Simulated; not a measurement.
In plane-wave PAW r²SCAN, Cu in the fcc (Cu type) structure (Fm-3m) relaxes to a = 3.577 Å. Cu has 12 nearest neighbours from 2.53 Å (cuboctahedral).

Electronic character: metallic (no gap).

Measured, for comparison: a (Å) 3.595 [static lattice; 0 K; as given in Gábor I. Csonka, John P. Perdew, Adrienn Ruzsinszky et al., Physical Review B (2009), arXiv:0903.4037] against 3.577. The calculation is for a static lattice.

Symmetry was held in the r²SCAN relaxation. The run is not spin-polarised.

Potentials: the later of the program's two PAW sets.
